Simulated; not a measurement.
# C2H4F2: one molecule under many settings, part 2 of 2

Gaussian basis; the settings change from run to run. Earlier steps stand in the parts before.

### Step 7. B3LYP/def2-SVPD

Set apart from the defaults: D3(BJ) with three-body dispersion, high accuracy, the search for lower states set to full.

in.yaml

```yaml
crystal:
  periodic: [false, false, false]
  atoms:
    - {symbol: C, position_ang: [0.003323, 0.777632, 0.023346]}
    - {symbol: C, position_ang: [-0.052017, -0.718202, -0.008238]}
    - {symbol: F, position_ang: [0.925473, -1.243449, 0.779120]}
    - {symbol: F, position_ang: [0.168244, -1.172106, -1.271873]}
    - {symbol: H, position_ang: [0.981400, 1.111911, -0.325444]}
    - {symbol: H, position_ang: [-0.157185, 1.132809, 1.041837]}
    - {symbol: H, position_ang: [-0.771006, 1.190629, -0.624024]}
    - {symbol: H, position_ang: [-1.006132, -1.136422, 0.329475]}
basis:
  gaussian: {orbitals: def2-SVPD}
hamiltonian: {xc: {name: B3LYP}, dispersion: d3bjatm}
accuracy: high
scf: {lower_state_search: full}
output: {forces: true}
```

Started as:

```sh
> dft run in.yaml --threads 2 --pin off --events-out ev --progress --plain --max-ram 32768MiB --backend cpu
```

Log, cut to the lines that bear on the results:

```text
Functional definition: B3LYP
  name "B3LYP"
  cite "Stephens, Devlin, Chabalowski & Frisch, J. Phys. Chem. 98, 11623 (1994) doi:10.1021/j100096a001"
  cite "Becke, Phys. Rev. A 38, 3098 (1988) doi:10.1103/PhysRevA.38.3098"
  cite "Lee, Yang & Parr, Phys. Rev. B 37, 785 (1988) doi:10.1103/PhysRevB.37.785"
  cite "Vosko, Wilk & Nusair, Can. J. Phys. 58, 1200 (1980) doi:10.1139/p80-159"
[...]
2409 factors; integrals over basis functions are off by at most 3.4e-9 eV
[...]
mean field -7568.08084804 eV, -278.1218413361 hartree, gradient 5.6e-8 eV, S^2 0.000000; 0 other end points of the search recorded, 0 dependent functions left out
[...]
reference -7568.08088634 eV, -278.1218427435 hartree; 17, 17 occupied and 101, 101 virtual orbitals, 2409 factors
Total energy: -7568.24704264 eV, -278.1279488750 hartree
Atom 0 at     0.003323     0.777632     0.023346 Å, force    -0.003957     0.070064     0.003815 eV/Å
Atom 1 at    -0.052017    -0.718202    -0.008238 Å, force    -0.192977     0.161500     0.076761 eV/Å
Atom 2 at     0.925473    -1.243449     0.779120 Å, force     0.318143    -0.199629     0.282850 eV/Å
Atom 3 at     0.168244    -1.172106    -1.271873 Å, force     0.054009    -0.174764    -0.433089 eV/Å
Atom 4 at     0.981400     1.111911    -0.325444 Å, force     0.219902     0.067329    -0.078804 eV/Å
Atom 5 at    -0.157185     1.132809     1.041837 Å, force    -0.041799     0.075472     0.233543 eV/Å
Atom 6 at    -0.771006     1.190629    -0.624024 Å, force    -0.181597     0.088699    -0.145322 eV/Å
Atom 7 at    -1.006132    -1.136422     0.329475 Å, force    -0.171725    -0.088671     0.060247 eV/Å
Dipole moment:    -0.307877     0.348592     0.125792 e Å
```

Run time: 8.5 s. Hardware: 2 threads, shared host; peak memory 0.47 GiB.

Largest force 0.470 eV/Å, dipole 2.31 D.

### Step 8. wPBEh/cc-pVTZ

This run has the search for lower states set to light.

Edit in.yaml of step 7 so:

```diff
@@ -12,6 +12,5 @@
 basis:
-  gaussian: {orbitals: def2-SVPD}
-hamiltonian: {xc: {name: B3LYP}, dispersion: d3bjatm}
-accuracy: high
-scf: {lower_state_search: full}
+  gaussian: {orbitals: cc-pVTZ}
+hamiltonian: {xc: {name: wPBEh}}
+scf: {lower_state_search: light}
 output: {forces: true}
```

Same command.

Log, cut to the lines that bear on the results:

```text
Functional definition: wPBEh
  name "wPBEh"
  cite "Heyd, Scuseria & Ernzerhof, J. Chem. Phys. 118, 8207 (2003) doi:10.1063/1.1564060"
  cite "Krukau, Vydrov, Izmaylov & Scuseria, J. Chem. Phys. 125, 224106 (2006) doi:10.1063/1.2404663"
  cite "Heyd & Scuseria, J. Chem. Phys. 120, 7274 (2004) doi:10.1063/1.1668634"
  cite "Ernzerhof & Perdew, J. Chem. Phys. 109, 3313 (1998) doi:10.1063/1.476928"
  cite "Perdew, Burke & Ernzerhof, Phys. Rev. Lett. 77, 3865 (1996) doi:10.1103/PhysRevLett.77.3865"
  parent pbe
[...]
878 factors; their error is unknown
84 factors; integrals over basis functions are off by at most 4.8e-7 eV
[...]
mean field -7569.01976739 eV, -278.1563459858 hartree, gradient 4.9e-5 eV, S^2 0.000000; 0 other end points of the search recorded, 0 dependent functions left out
[...]
reference -7569.01979390 eV, -278.1563469599 hartree; 17, 17 occupied and 159, 159 virtual orbitals, 878 factors
Total energy: -7569.01979390 eV, -278.1563469599 hartree
Atom 0 at     0.003323     0.777632     0.023346 Å, force    -0.009279     0.024101     0.004165 eV/Å
Atom 1 at    -0.052017    -0.718202    -0.008238 Å, force    -0.031772    -0.024499     0.010762 eV/Å
Atom 2 at     0.925473    -1.243449     0.779120 Å, force     0.011538     0.002769     0.015846 eV/Å
Atom 3 at     0.168244    -1.172106    -1.271873 Å, force    -0.001220     0.003949    -0.019229 eV/Å
Atom 4 at     0.981400     1.111911    -0.325444 Å, force    -0.033701    -0.016413     0.011734 eV/Å
Atom 5 at    -0.157185     1.132809     1.041837 Å, force     0.007091    -0.006811    -0.033481 eV/Å
Atom 6 at    -0.771006     1.190629    -0.624024 Å, force     0.026830    -0.008606     0.020648 eV/Å
Atom 7 at    -1.006132    -1.136422     0.329475 Å, force     0.030514     0.025510    -0.010446 eV/Å
Dipole moment:    -0.283378     0.321406     0.115804 e Å
```

Run time: 4.1 s. Hardware: 2 threads, shared host.

Largest force 0.042 eV/Å, dipole 2.13 D.

### Step 9. B3LYP/cc-pVDZ

Set apart from the defaults: atoms shaken by 0.08 Å.

in.yaml

```yaml
crystal:
  periodic: [false, false, false]
  atoms:
    - {symbol: C, position_ang: [-0.017002, 0.821941, 0.001588]}
    - {symbol: C, position_ang: [-0.045044, -0.669651, -0.124099]}
    - {symbol: F, position_ang: [0.929851, -1.135256, 0.725337]}
    - {symbol: F, position_ang: [0.323167, -1.112850, -1.305409]}
    - {symbol: H, position_ang: [0.915349, 1.251077, -0.337008]}
    - {symbol: H, position_ang: [-0.132012, 1.123021, 1.074518]}
    - {symbol: H, position_ang: [-0.839717, 1.086003, -0.653896]}
    - {symbol: H, position_ang: [-0.917926, -0.990480, 0.390169]}
basis:
  gaussian: {orbitals: cc-pVDZ}
hamiltonian: {xc: {name: B3LYP}}
```

Launched as before.

Log, cut to the lines that bear on the results:

```text
Functional definition: B3LYP
  name "B3LYP"
  cite "Stephens, Devlin, Chabalowski & Frisch, J. Phys. Chem. 98, 11623 (1994) doi:10.1021/j100096a001"
  cite "Becke, Phys. Rev. A 38, 3098 (1988) doi:10.1103/PhysRevA.38.3098"
  cite "Lee, Yang & Parr, Phys. Rev. B 37, 785 (1988) doi:10.1103/PhysRevB.37.785"
  cite "Vosko, Wilk & Nusair, Can. J. Phys. 58, 1200 (1980) doi:10.1139/p80-159"
[...]
864 factors; their error is unknown
[...]
mean field -7572.86421314 eV, -278.2976267610 hartree, gradient 3.8e-5 eV, S^2 0.000000; 0 other end points of the search recorded, 0 dependent functions left out
reference -7572.86437562 eV, -278.2976327324 hartree; 17, 17 occupied and 59, 59 virtual orbitals, 864 factors
Total energy: -7572.86437562 eV, -278.2976327324 hartree
```

Wall time 1.3 s (2 threads, shared host).

### Step 10. HSE06/6-31++G**

Set apart from the defaults: the search for lower states set to full.

in.yaml

```yaml
crystal:
  periodic: [false, false, false]
  atoms:
    - {symbol: C, position_ang: [0.003323, 0.777632, 0.023346]}
    - {symbol: C, position_ang: [-0.052017, -0.718202, -0.008238]}
    - {symbol: F, position_ang: [0.925473, -1.243449, 0.779120]}
    - {symbol: F, position_ang: [0.168244, -1.172106, -1.271873]}
    - {symbol: H, position_ang: [0.981400, 1.111911, -0.325444]}
    - {symbol: H, position_ang: [-0.157185, 1.132809, 1.041837]}
    - {symbol: H, position_ang: [-0.771006, 1.190629, -0.624024]}
    - {symbol: H, position_ang: [-1.006132, -1.136422, 0.329475]}
basis:
  gaussian: {orbitals: "6-31++G**"}
hamiltonian: {xc: {name: HSE06}}
scf: {lower_state_search: full}
output: {forces: true}
```

Same command.

Log, cut to the lines that bear on the results:

```text
Functional definition: HSE06
  name "HSE06"
  cite "Heyd, Scuseria & Ernzerhof, J. Chem. Phys. 118, 8207 (2003) doi:10.1063/1.1564060"
  cite "Krukau, Vydrov, Izmaylov & Scuseria, J. Chem. Phys. 125, 224106 (2006) doi:10.1063/1.2404663"
  cite "Heyd & Scuseria, J. Chem. Phys. 120, 7274 (2004) doi:10.1063/1.1668634"
  cite "Ernzerhof & Perdew, J. Chem. Phys. 109, 3313 (1998) doi:10.1063/1.476928"
  cite "Perdew, Burke & Ernzerhof, Phys. Rev. Lett. 77, 3865 (1996) doi:10.1103/PhysRevLett.77.3865"
  parent pbe
[...]
  # The whole range is PBE's own exchange, as in plane waves. The composition of these papers is wPBEh.
[...]
869 factors; integrals over basis functions are off by at most 1.2e-3 eV
96 factors; integrals over basis functions are off by at most 7.7e-7 eV
[...]
mean field -7565.59716021 eV, -278.0305674916 hartree, gradient 7.0e-5 eV, S^2 0.000000; 0 other end points of the search recorded, 0 dependent functions left out
[...]
reference -7565.59722412 eV, -278.0305698404 hartree; 17, 17 occupied and 83, 83 virtual orbitals, 869 factors
Total energy: -7565.59722412 eV, -278.0305698404 hartree
Atom 0 at     0.003323     0.777632     0.023346 Å, force     0.016973     0.035183    -0.005136 eV/Å
Atom 1 at    -0.052017    -0.718202    -0.008238 Å, force    -0.287861     0.149607     0.111366 eV/Å
Atom 2 at     0.925473    -1.243449     0.779120 Å, force     0.245845    -0.137753     0.207957 eV/Å
Atom 3 at     0.168244    -1.172106    -1.271873 Å, force     0.049066    -0.119234    -0.325577 eV/Å
Atom 4 at     0.981400     1.111911    -0.325444 Å, force     0.061994     0.038203    -0.021641 eV/Å
Atom 5 at    -0.157185     1.132809     1.041837 Å, force    -0.008213     0.035129     0.069404 eV/Å
Atom 6 at    -0.771006     1.190629    -0.624024 Å, force    -0.050564     0.039196    -0.044955 eV/Å
Atom 7 at    -1.006132    -1.136422     0.329475 Å, force    -0.027239    -0.040330     0.008581 eV/Å
Dipole moment:    -0.314318     0.353544     0.128342 e Å
```

It took 2.9 s on 2 threads, shared host.

Largest force 0.350 eV/Å, dipole 2.35 D.

### Step 11. The runs in one table

```csv
level,charge,multiplicity,geometry,functions,energy (eV),time
CCSD/aug-cc-pVTZ,0,1,relaxed,276,-7563.245,13 s
BHLYP/x2c-TZVPPall,0,1,relaxed,180,-7578.790,4.3 s
r2SCANh/aug-cc-pVTZ,1,2,relaxed,276,-7560.211,99 s
SVWN5/def2-TZVP,-1,2,shaken,148,-7519.375,5.5 s
BHLYP/def2-TZVPD,0,1,shaken,190,-7567.808,5.5 s
B3LYP/def2-SVPD,0,1,relaxed,118,-7568.247,8.5 s
wPBEh/cc-pVTZ,0,1,relaxed,176,-7569.020,4.1 s
B3LYP/cc-pVDZ,0,1,shaken,76,-7572.864,1.3 s
HSE06/6-31++G**,0,1,relaxed,100,-7565.597,2.9 s
```

### Step 12. What came out

This closing draws on all 2 parts.

```
                                         quantity                      value
                                             runs                          9
                                         quickest       B3LYP/cc-pVDZ, 1.3 s
                                          slowest  r2SCANh/aug-cc-pVTZ, 99 s
spread of total energies, same state and geometry                    15.5 eV
                  dipole, same state and geometry             2.13 to 2.35 D
```

What this shows: r2SCANh/aug-cc-pVTZ took 78 times as long as B3LYP/cc-pVDZ. The jobs differ in tasks and options as well as level. Total energies at one charge and spin differ by 16 eV between levels, so only differences within one level mean anything. At the PBE0-D4/def2-TZVP geometry and in the same state, runs without warnings or point charges leave forces up to 0.47 eV/Å (B3LYP/def2-SVPD), against 17.0 eV/Å where the atoms were moved. At that geometry and state the dipole changes by 10 % between the lowest and highest value.

Hardware used for the timed runs behind this: 2 threads (processor not recorded), plus one NVIDIA H100 GPU for one of the runs. Some GPUs were shared, and the program was a development build.
